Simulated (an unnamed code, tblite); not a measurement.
# CrCl3: spin-state energies by level

Is the quartet the ground state of CrCl3? Other spin states are computed and compared level by level.

Program: unnamed code, Gaussian basis. Level of theory: as each input shows. These are calculated values, not measurements.

Plan: doublet, relaxed (GFN1-xTB, GFN2-xTB, PBE0-D4/def2-TZVP, PBE-D4/def2-TZVP, r2SCAN-D4/def2-TZVP, LC-ωPBE/def2-TZVP, PBE-QIDH/def2-TZVP, LDA/def2-TZVP, ωB97X-V/def2-TZVP, BHLYP-D4/def2-TZVP, B97M-V/def2-TZVP, HSE06-D4/def2-TZVP, B2PLYP/def2-TZVP, revPBE-D4/def2-TZVP, LC-ωPBE(0.10)/def2-TZVP, LC-ωPBE(0.15)/def2-TZVP, LC-ωPBE(0.20)/def2-TZVP, LC-ωPBE(0.30)/def2-TZVP, CCSD(T)/def2-TZVP, RPA/def2-TZVP); the quartet's energies come from earlier runs.

### 1 The structure

The geometry is that of the quartet, from an earlier relaxation (B3LYP-D4/def2-SVP).

4 atoms, charge 0, spin multiplicity 4.

Atoms are counted from 1 here; the program's logs count them from 0.

Bond lengths: Cr1–Cl2 2.141 Å, Cr1–Cl3 2.141 Å, Cr1–Cl4 2.141 Å. Angles: Cl2–Cr1–Cl3 119.8°, Cl2–Cr1–Cl4 119.8°, Cl3–Cr1–Cl4 119.9°.

Formally the metal is d3. No spin-orbit coupling is included.

### 2 Relaxing the doublet

in.yaml reads:

```yaml
crystal:
  periodic: [false, false, false]
  atoms:
    - {symbol: Cr, position_ang: [0.000251, -0.000470, -0.065037]}
    - {symbol: Cl, position_ang: [2.138736, -0.025913, 0.034066]}
    - {symbol: Cl, position_ang: [-1.046549, 1.865691, 0.005221]}
    - {symbol: Cl, position_ang: [-1.092438, -1.839308, 0.025750]}
basis:
  gaussian: {orbitals: def2-SVP}
magnetization: {spin_polarized: true, initial_magnetization: 1}
hamiltonian: {xc: {name: B3LYP}, dispersion: d4}
scf: {omitted_lower_state_checks: [starts]}
output: {orbitals: {seedname: orbitals}}
relax: {f_tol: 0.02, max_steps: 100}
```

Started as:

```
$ dft run in.yaml --threads 2 --pin off --events-out ev --progress --plain --max-ram 4352MiB
```

Output (excerpt; [...] marks lines left out):

```text
Functional definition: B3LYP
  name "B3LYP"
  cite "Stephens, Devlin, Chabalowski & Frisch, J. Phys. Chem. 98, 11623 (1994) doi:10.1021/j100096a001"
  cite "Becke, Phys. Rev. A 38, 3098 (1988) doi:10.1103/PhysRevA.38.3098"
  cite "Lee, Yang & Parr, Phys. Rev. B 37, 785 (1988) doi:10.1103/PhysRevB.37.785"
  cite "Vosko, Wilk & Nusair, Can. J. Phys. 58, 1200 (1980) doi:10.1139/p80-159"
[...]
921 factors; integrals over basis functions are off by at most 2.9e-4 eV
[...]
mean field -65978.46303505 eV, -2424.6637947297 hartree, gradient 3.9e-7 eV, S^2 1.759628; 0 other end points of the search recorded, 0 dependent functions left out
[...]
reference -65978.46334323 eV, -2424.6638060549 hartree; 38, 37 occupied and 47, 48 virtual orbitals, 921 factors
relax step   1: F+E_penalty+E_count = -65978.72321441 eV  Δ(F+E_penalty+E_count) = +0.000e0 eV  max|allowed force component| = 2.156e-1 eV/Å  Δτ_max = 0.0000 Å  (197 SCF iters, accepted)
[...]
relax step   3: F+E_penalty+E_count = -65978.72792746 eV  Δ(F+E_penalty+E_count) = -3.515e-4 eV  max|allowed force component| = 2.230e-2 eV/Å  Δτ_max = 0.0076 Å  (129 SCF iters, accepted)
[...]
relax step   4: F+E_penalty+E_count = -65978.72866429 eV  Δ(F+E_penalty+E_count) = -7.368e-4 eV  max|allowed force component| = 3.967e-3 eV/Å  Δτ_max = 0.0424 Å  (141 SCF iters, accepted)
[...]
921 factors; integrals over basis functions are off by at most 2.8e-4 eV
mean field -65978.46680411 eV, -2424.6639332400 hartree, gradient 1.0e-7 eV, S^2 1.759368; 0 other end points of the search recorded, 0 dependent functions left out
[...]
reference -65978.46711204 eV, -2424.6639445562 hartree; 38, 37 occupied and 47, 48 virtual orbitals, 921 factors
Total energy: -65978.72897222 eV, -2424.6735677402 hartree
Atom 0 at     0.000094    -0.000018    -0.010008 Å, force    -0.000321    -0.000164     0.003967 eV/Å
Atom 1 at     2.127407    -0.026154     0.015655 Å, force     0.000426     0.000105    -0.001320 eV/Å
Atom 2 at    -1.041130     1.855418    -0.013036 Å, force    -0.000001     0.000437    -0.001325 eV/Å
Atom 3 at    -1.086371    -1.829246     0.007389 Å, force    -0.000104    -0.000377    -0.001322 eV/Å
Dipole moment:     0.000071    -0.000037    -0.009587 e Å
Checks for a lower state left out: starts
```

Run time: 86 s. Hardware: 2 threads of AMD EPYC 7R43, shared host.

Along the way:

```tsv
step	energy from step 1 (eV)	largest force component (eV/Å)
1	0.0000	0.2156
2	-0.0044	0.0343
3	-0.0047	0.0223
4	-0.0054	0.0040
```

Distances of close pairs at the start and the end, largest changes first:

```tsv
bond	before (Å)	after (Å)	change (Å)
Cr1–Cl2	2.141	2.128	-0.013
Cr1–Cl4	2.141	2.128	-0.013
Cr1–Cl3	2.141	2.128	-0.013
```

### 3 Doublet, first pass, PBE0-D4/def2-SVP

start.molden holds the orbitals of an earlier run on this state, given as this run's starting guess.

in.yaml reads:

```yaml
crystal:
  periodic: [false, false, false]
  atoms:
    - {symbol: Cr, position_ang: [0.000094, -0.000018, -0.010008]}
    - {symbol: Cl, position_ang: [2.127407, -0.026154, 0.015655]}
    - {symbol: Cl, position_ang: [-1.041130, 1.855418, -0.013036]}
    - {symbol: Cl, position_ang: [-1.086371, -1.829246, 0.007389]}
basis:
  gaussian: {orbitals: def2-SVP, initial_orbitals: start.molden}
magnetization: {spin_polarized: true, initial_magnetization: 1}
hamiltonian: {xc: pbe0, dispersion: d4}
output: {orbitals: {seedname: orbitals}}
```

Launched as before.

Output (excerpt; [...] marks lines left out):

```text
Functional definition: PBE0
  name "PBE0"
  cite "Adamo & Barone, J. Chem. Phys. 110, 6158 (1999) doi:10.1063/1.478522"
  cite "Perdew, Burke & Ernzerhof, Phys. Rev. Lett. 77, 3865 (1996) doi:10.1103/PhysRevLett.77.3865"
  parent pbe
[...]
832 factors; integrals over basis functions are off by at most 3.6e-4 eV
[...]
mean field -65958.50741593 eV, -2423.9304392534 hartree, gradient 1.8e-6 eV, S^2 1.761861; 9 other end points of the search recorded, 0 dependent functions left out
reference -65958.50748167 eV, -2423.9304416694 hartree; 38, 37 occupied and 47, 48 virtual orbitals, 832 factors
Total energy: -65958.64458195 eV, -2423.9354800116 hartree
```

Run time: 25 s. Hardware: 2 threads of AMD EPYC 7R43, shared host.

From the report: HOMO -8.53 eV, LUMO -4.35 eV (over both spins); ⟨S²⟩ 1.762 (pure: 0.75). Doubts: spin contamination.

### 4 Doublet, GFN1-xTB

Tight binding, by tblite at 300 K electronic temperature and without a spin-polarisation term:

```python
tblite.interface.Calculator('GFN1-xTB', numbers, positions, charge=0, uhf=1).singlepoint()
```

Energy -399.5254 eV.

### 5 Doublet, GFN2-xTB

Tight binding, by tblite at 300 K electronic temperature and without a spin-polarisation term:

```python
tblite.interface.Calculator('GFN2-xTB', numbers, positions, charge=0, uhf=1).singlepoint()
```

Energy -429.9319 eV.

### 6 Doublet, PBE0-D4/def2-TZVP

Changes to in.yaml since step 3:

```diff
@@ -8,5 +8,6 @@
 basis:
-  gaussian: {orbitals: def2-SVP, initial_orbitals: start.molden}
+  gaussian: {orbitals: def2-TZVP, initial_orbitals: start.molden}
 magnetization: {spin_polarized: true, initial_magnetization: 1}
 hamiltonian: {xc: pbe0, dispersion: d4}
+scf: {omitted_lower_state_checks: [starts]}
 output: {orbitals: {seedname: orbitals}}
```

Same command.

Output:

```text
Functional definition: PBE0
  name "PBE0"
  cite "Adamo & Barone, J. Chem. Phys. 110, 6158 (1999) doi:10.1063/1.478522"
  cite "Perdew, Burke & Ernzerhof, Phys. Rev. Lett. 77, 3865 (1996) doi:10.1103/PhysRevLett.77.3865"
  parent pbe
  parameter a = 0.25
  parameter kappa = 0.804
  parameter beta = 0.06672455060314922
  exchange = (1 - a)*pbe_x(kappa = kappa, mu = beta*pi^2/3) + a*exact_x
  correlation = pbe_c(beta = beta)
these checks for a lower state are left out or cut short: starts
1293 factors; their error is unknown
mean field evaluation 1: about -65972.3812 eV, gradient 1.2e2 eV
mean field evaluation 2: about -65975.2908 eV, gradient 4.5e0 eV
mean field evaluation 4: about -65975.7040 eV, gradient 1.7e-1 eV
mean field evaluation 8: about -65975.7042 eV, gradient 1.6e-5 eV
mean field -65975.70424871 eV, -2424.5624112016 hartree, gradient 9.2e-6 eV, S^2 1.761022; 0 other end points of the search recorded, 0 dependent functions left out
reference -65975.70428259 eV, -2424.5624124467 hartree; 38, 37 occupied and 118, 119 virtual orbitals, 1293 factors
Total energy: -65975.84138287 eV, -2424.5674507889 hartree
Checks for a lower state left out: starts
```

Wall time 25 s (2 threads of AMD EPYC 7R43, shared host); peak memory 0.91 GiB.

Report: HOMO -8.57 eV, LUMO -4.28 eV (over both spins); ⟨S²⟩ 1.761 (pure: 0.75). Doubts: spin contamination.

### 7 Doublet, PBE-D4/def2-TZVP

Changes to in.yaml since step 6:

```diff
@@ -10,3 +10,3 @@
 magnetization: {spin_polarized: true, initial_magnetization: 1}
-hamiltonian: {xc: pbe0, dispersion: d4}
+hamiltonian: {xc: pbe, dispersion: d4}
 scf: {omitted_lower_state_checks: [starts]}
```

Launched as before.

Output:

```text
Functional definition: PBE
  name "PBE"
  cite "Perdew, Burke & Ernzerhof, Phys. Rev. Lett. 77, 3865 (1996) doi:10.1103/PhysRevLett.77.3865"
  parent pbe
  parameter kappa = 0.804
  parameter beta = 0.06672455060314922
  exchange = pbe_x(kappa = kappa, mu = beta*pi^2/3)
  correlation = pbe_c(beta = beta)
these checks for a lower state are left out or cut short: starts
1197 factors; their error is unknown
mean field evaluation 1: about -65972.6888 eV, gradient 1.1e1 eV
mean field evaluation 2: about -65972.9387 eV, gradient 4.6e-1 eV
mean field evaluation 4: about -65972.9271 eV, gradient 6.8e-2 eV
mean field evaluation 8: about -65972.9271 eV, gradient 1.7e-5 eV
mean field -65972.92714268 eV, -2424.4603544375 hartree, gradient 6.6e-6 eV, S^2 1.756383; 0 other end points of the search recorded, 0 dependent functions left out
reference -65972.92718999 eV, -2424.4603561760 hartree; 38, 37 occupied and 118, 119 virtual orbitals, 1197 factors
Total energy: -65973.08556802 eV, -2424.4661764614 hartree
Checks for a lower state left out: starts
```

It took 13 s on 2 threads of AMD EPYC 7R43, shared host.

Report: HOMO -6.06 eV, LUMO -5.06 eV (over both spins); ⟨S²⟩ 1.756 (pure: 0.75). Doubts: spin contamination.

### 8 Doublet, r2SCAN-D4/def2-TZVP

Changes to in.yaml since step 7:

```diff
@@ -10,3 +10,3 @@
 magnetization: {spin_polarized: true, initial_magnetization: 1}
-hamiltonian: {xc: pbe, dispersion: d4}
+hamiltonian: {xc: r2scan, dispersion: d4}
 scf: {omitted_lower_state_checks: [starts]}
```

Launched as before.

Output:

```text
Functional definition: r2SCAN
  name "r2SCAN"
  cite "Furness, Kaplan, Ning, Perdew & Sun, J. Phys. Chem. Lett. 11, 8208 (2020) doi:10.1021/acs.jpclett.0c02405"
  cite "Furness, Kaplan, Ning, Perdew & Sun, J. Phys. Chem. Lett. 11, 9248 (2020) doi:10.1021/acs.jpclett.0c03077"
  parent r2scan
  parameter k0 = 0.174
  parameter k1 = 0.065
  parameter a1 = 4.9479
  exchange = r2scan_x(k0 = k0, k1 = k1, a1 = a1)
  correlation = r2scan_c
these checks for a lower state are left out or cut short: starts
1197 factors; their error is unknown
mean field evaluation 1: about -65991.3313 eV, gradient 7.9e0 eV
mean field evaluation 2: about -65991.4195 eV, gradient 1.8e-1 eV
mean field evaluation 4: about -65991.4031 eV, gradient 1.6e-3 eV
mean field evaluation 8: about -65991.4031 eV, gradient 2.6e-5 eV
mean field -65991.40308248 eV, -2425.1393327016 hartree, gradient 6.8e-6 eV, S^2 1.758212; 0 other end points of the search recorded, 0 dependent functions left out
reference -65991.40309814 eV, -2425.1393332771 hartree; 38, 37 occupied and 118, 119 virtual orbitals, 1197 factors
Total energy: -65991.43807211 eV, -2425.1406185467 hartree
Checks for a lower state left out: starts
```

It took 28 s on 2 threads of AMD EPYC 7R43, shared host.

Report: HOMO -6.77 eV, LUMO -5.13 eV (over both spins); ⟨S²⟩ 1.758 (pure: 0.75). Doubts: spin contamination.

### 9 Doublet, LC-ωPBE/def2-TZVP

Changes to in.yaml since step 8:

```diff
@@ -10,3 +10,3 @@
 magnetization: {spin_polarized: true, initial_magnetization: 1}
-hamiltonian: {xc: r2scan, dispersion: d4}
+hamiltonian: {xc: {name: LC-wPBE}}
 scf: {omitted_lower_state_checks: [starts]}
```

The command is unchanged.

Output (excerpt; [...] marks lines left out):

```text
Functional definition: LC-wPBE
  name "LC-wPBE"
  cite "Vydrov & Scuseria, J. Chem. Phys. 125, 234109 (2006) doi:10.1063/1.2409292"
  cite "Heyd & Scuseria, J. Chem. Phys. 120, 7274 (2004) doi:10.1063/1.1668634"
  cite "Ernzerhof & Perdew, J. Chem. Phys. 109, 3313 (1998) doi:10.1063/1.476928"
  cite "Perdew, Burke & Ernzerhof, Phys. Rev. Lett. 77, 3865 (1996) doi:10.1103/PhysRevLett.77.3865"
  parent pbe
[...]
1197 factors; their error is unknown
280 factors; integrals over basis functions are off by at most 6.2e-5 eV
[...]
mean field -65978.17798841 eV, -2424.6533194590 hartree, gradient 8.0e-6 eV, S^2 1.759767; 0 other end points of the search recorded, 0 dependent functions left out
reference -65978.17798842 eV, -2424.6533194592 hartree; 38, 37 occupied and 118, 119 virtual orbitals, 1197 factors
Total energy: -65978.17798842 eV, -2424.6533194592 hartree
Checks for a lower state left out: starts
```

Run time: 21 s. Hardware: 2 threads of AMD EPYC 7R43, shared host.

From the report: HOMO -11.48 eV, LUMO -2.29 eV (over both spins); ⟨S²⟩ 1.760 (pure: 0.75). Doubts: spin contamination.

### 10 Doublet, PBE-QIDH/def2-TZVP

Changes to in.yaml since step 9:

```diff
@@ -10,4 +10,3 @@
 magnetization: {spin_polarized: true, initial_magnetization: 1}
-hamiltonian: {xc: {name: LC-wPBE}}
+hamiltonian: {xc: {name: PBE-QIDH}}
 scf: {omitted_lower_state_checks: [starts]}
-output: {orbitals: {seedname: orbitals}}
```

Same command.

Output (excerpt; [...] marks lines left out):

```text
Functional definition: PBE-QIDH
  name "PBE-QIDH"
  cite "Brémond, Sancho-García, Pérez-Jiménez & Adamo, J. Chem. Phys. 141, 031101 (2014) doi:10.1063/1.4890314"
  cite "Perdew, Burke & Ernzerhof, Phys. Rev. Lett. 77, 3865 (1996) doi:10.1103/PhysRevLett.77.3865"
[...]
1051 factors; integrals over basis functions are off by at most 7.6e-4 eV
[...]
mean field -65954.23935169 eV, -2423.7735907855 hartree, gradient 2.1e-6 eV, S^2 1.765657; 0 other end points of the search recorded, 0 dependent functions left out
20 core orbitals not correlated: weight in the atoms' cores, before any rotation towards them, 1.000 or more for the frozen orbitals, at most 0.000 for the correlated occupied ones
reference -65954.23936526 eV, -2423.7735912840 hartree; 18, 17 occupied and 118, 119 virtual orbitals, 1051 factors
second order -30.08470111 eV of doubles, -0.00000000 eV of singles
Total energy: -65964.26759896 eV, -2424.1421220753 hartree
Checks for a lower state left out: starts
```

Wall time 21 s (2 threads of AMD EPYC 7R43, shared host).

⟨S²⟩ 1.766 (pure: 0.75). Doubts: spin contamination.

### 11 Doublet, LDA/def2-TZVP

Changes to in.yaml since step 10:

```diff
@@ -10,3 +10,4 @@
 magnetization: {spin_polarized: true, initial_magnetization: 1}
-hamiltonian: {xc: {name: PBE-QIDH}}
+hamiltonian: {xc: lda}
 scf: {omitted_lower_state_checks: [starts]}
+output: {orbitals: {seedname: orbitals}}
```

The command is unchanged.

Output (excerpt; [...] marks lines left out):

```text
Functional definition: SPW92
  name "SPW92"
  cite "Dirac, Proc. Camb. Phil. Soc. 26, 376 (1930) doi:10.1017/S0305004100016108"
  cite "Slater, Phys. Rev. 81, 385 (1951) doi:10.1103/PhysRev.81.385"
  cite "Perdew & Wang, Phys. Rev. B 45, 13244 (1992) doi:10.1103/PhysRevB.45.13244"
[...]
1197 factors; their error is unknown
[...]
mean field -65811.90678784 eV, -2418.5429655405 hartree, gradient 8.4e-6 eV, S^2 1.757693; 1 other end points of the search recorded, 0 dependent functions left out
reference -65811.90683122 eV, -2418.5429671347 hartree; 38, 37 occupied and 118, 119 virtual orbitals, 1197 factors
Total energy: -65811.90683122 eV, -2418.5429671347 hartree
Checks for a lower state left out: starts
```

It took 18 s on 2 threads of AMD EPYC 7R43, shared host.

HOMO -5.57 eV, LUMO -5.28 eV (over both spins); ⟨S²⟩ 1.758 (pure: 0.75); the next solution that the search met lies 0.023 eV higher. Doubts: spin contamination.

### 12 Doublet, ωB97X-V/def2-TZVP

Changes to in.yaml since step 11:

```diff
@@ -10,3 +10,3 @@
 magnetization: {spin_polarized: true, initial_magnetization: 1}
-hamiltonian: {xc: lda}
+hamiltonian: {xc: {name: wB97X-V}}
 scf: {omitted_lower_state_checks: [starts]}
```

Same command.

Output (excerpt; [...] marks lines left out):

```text
Functional definition: wB97X-V
  name "wB97X-V"
  cite "Mardirossian & Head-Gordon, Phys. Chem. Chem. Phys. 16, 9904 (2014) doi:10.1039/C3CP54374A"
  cite "Becke, J. Chem. Phys. 107, 8554 (1997) doi:10.1063/1.475007"
  cite "Vydrov & Van Voorhis, J. Chem. Phys. 133, 244103 (2010) doi:10.1063/1.3521275"
[...]
      + integral(e_c_pw_opposite_spin*poly(b97_u_opposite, cos0, cos1)) + vv10(b, c)
[...]
1260 factors; their error is unknown
211 factors; integrals over basis functions are off by at most 8.5e-5 eV
[...]
mean field -65984.17390184 eV, -2424.8736652132 hartree, gradient 7.7e-6 eV, S^2 1.758501; 0 other end points of the search recorded, 0 dependent functions left out
reference -65984.17389981 eV, -2424.8736651387 hartree; 38, 37 occupied and 118, 119 virtual orbitals, 1260 factors
Total energy: -65984.17389981 eV, -2424.8736651387 hartree
Checks for a lower state left out: starts
```

Wall time 76 s (2 threads of AMD EPYC 7R43, shared host); peak memory 1.1 GiB.

From the report: HOMO -11.12 eV, LUMO -2.22 eV (over both spins); ⟨S²⟩ 1.759 (pure: 0.75). Doubts: spin contamination.

### 13 Doublet, BHLYP-D4/def2-TZVP

Changes to in.yaml since step 12:

```diff
@@ -10,3 +10,3 @@
 magnetization: {spin_polarized: true, initial_magnetization: 1}
-hamiltonian: {xc: {name: wB97X-V}}
+hamiltonian: {xc: {name: BHLYP}, dispersion: d4}
 scf: {omitted_lower_state_checks: [starts]}
```

Launched as before.

Output:

```text
Functional definition: BHLYP
  name "BHLYP"
  cite "Becke, J. Chem. Phys. 98, 1372 (1993) doi:10.1063/1.464304"
  cite "Becke, Phys. Rev. A 38, 3098 (1988) doi:10.1103/PhysRevA.38.3098"
  cite "Lee, Yang & Parr, Phys. Rev. B 37, 785 (1988) doi:10.1103/PhysRevB.37.785"
  parameter a = 0.5
  exchange = (1 - a)*b88_x + a*exact_x
  correlation = lyp_c
these checks for a lower state are left out or cut short: starts
1051 factors; integrals over basis functions are off by at most 7.6e-4 eV
mean field evaluation 1: about -65992.0680 eV, gradient 9.4e0 eV
mean field evaluation 2: about -65992.2648 eV, gradient 3.5e-1 eV
mean field evaluation 4: about -65992.5093 eV, gradient 1.1e-2 eV
mean field evaluation 8: about -65992.5094 eV, gradient 2.2e-5 eV
mean field -65992.50941560 eV, -2425.1799896938 hartree, gradient 8.5e-6 eV, S^2 1.762335; 0 other end points of the search recorded, 0 dependent functions left out
reference -65992.50959230 eV, -2425.1799961873 hartree; 38, 37 occupied and 118, 119 virtual orbitals, 1051 factors
Total energy: -65992.75463110 eV, -2425.1890011971 hartree
Checks for a lower state left out: starts
```

Run time: 29 s. Hardware: 2 threads of AMD EPYC 7R43, shared host; peak memory 0.58 GiB.

Report: HOMO -10.41 eV, LUMO -3.18 eV (over both spins); ⟨S²⟩ 1.762 (pure: 0.75). Doubts: spin contamination.

### 14 Doublet, B97M-V/def2-TZVP

Changes to in.yaml since step 13:

```diff
@@ -10,3 +10,3 @@
 magnetization: {spin_polarized: true, initial_magnetization: 1}
-hamiltonian: {xc: {name: BHLYP}, dispersion: d4}
+hamiltonian: {xc: {name: B97M-V}}
 scf: {omitted_lower_state_checks: [starts]}
```

The command is unchanged.

Output (excerpt; [...] marks lines left out):

```text
Functional definition: B97M-V
  name "B97M-V"
  cite "Mardirossian & Head-Gordon, J. Chem. Phys. 142, 074111 (2015) doi:10.1063/1.4907719"
  cite "Becke, J. Chem. Phys. 107, 8554 (1997) doi:10.1063/1.475007"
  cite "Vydrov & Van Voorhis, J. Chem. Phys. 133, 244103 (2010) doi:10.1063/1.3521275"
  # Of w^i u^j: cxij and so on, Table III.
[...]
  gx(w, u) = cx00 + cx01*u + cx02*u^2 + (cx10 + cx11*u)*w
  gss(w, u) = css00 + css02*u^2 + css10*w + (css32*w^3 + css42*w^4)*u^2
  gos(w, u) = cos00 + cos01*u + cos03*u^3 + cos10*w + cos32*w^3*u^2
[...]
      + integral(e_c_pw_mod_opposite_spin*gos(b97_w_opposite, b97_u_opposite)) + vv10(b, c)
[...]
1197 factors; their error is unknown
[...]
mean field -65977.67220136 eV, -2424.6347321274 hartree, gradient 9.0e-6 eV, S^2 1.758147; 0 other end points of the search recorded, 0 dependent functions left out
reference -65977.67226775 eV, -2424.6347345672 hartree; 38, 37 occupied and 118, 119 virtual orbitals, 1197 factors
Total energy: -65977.67226775 eV, -2424.6347345672 hartree
Checks for a lower state left out: starts
```

Wall time 64 s (2 threads of AMD EPYC 7R43, shared host); peak memory 0.58 GiB.

Report: HOMO -6.75 eV, LUMO -5.13 eV (over both spins); ⟨S²⟩ 1.758 (pure: 0.75). Doubts: spin contamination.

### 15 Doublet, HSE06-D4/def2-TZVP

Changes to in.yaml since step 14:

```diff
@@ -10,3 +10,3 @@
 magnetization: {spin_polarized: true, initial_magnetization: 1}
-hamiltonian: {xc: {name: B97M-V}}
+hamiltonian: {xc: hse06, dispersion: d4}
 scf: {omitted_lower_state_checks: [starts]}
```

Launched as before.

Output (excerpt; [...] marks lines left out):

```text
Functional definition: HSE06
  name "HSE06"
  cite "Heyd, Scuseria & Ernzerhof, J. Chem. Phys. 118, 8207 (2003) doi:10.1063/1.1564060"
  cite "Krukau, Vydrov, Izmaylov & Scuseria, J. Chem. Phys. 125, 224106 (2006) doi:10.1063/1.2404663"
  cite "Heyd & Scuseria, J. Chem. Phys. 120, 7274 (2004) doi:10.1063/1.1668634"
  cite "Ernzerhof & Perdew, J. Chem. Phys. 109, 3313 (1998) doi:10.1063/1.476928"
  cite "Perdew, Burke & Ernzerhof, Phys. Rev. Lett. 77, 3865 (1996) doi:10.1103/PhysRevLett.77.3865"
  parent pbe
[...]
  # The whole range is PBE's own exchange, as in plane waves. The composition of these papers is wPBEh.
[...]
1293 factors; their error is unknown
76 factors; integrals over basis functions are off by at most 5.6e-6 eV
[...]
mean field -65974.88073683 eV, -2424.5321476982 hartree, gradient 9.5e-6 eV, S^2 1.761233; 0 other end points of the search recorded, 0 dependent functions left out
reference -65974.88078197 eV, -2424.5321493572 hartree; 38, 37 occupied and 118, 119 virtual orbitals, 1293 factors
Total energy: -65975.01188901 eV, -2424.5369674519 hartree
Checks for a lower state left out: starts
```

Run time: 28 s. Hardware: 2 threads of AMD EPYC 7R43, shared host; peak memory 0.93 GiB.

Report: HOMO -8.15 eV, LUMO -4.65 eV (over both spins); ⟨S²⟩ 1.761 (pure: 0.75). Doubts: spin contamination.

(Continued in part 2 of 2.)
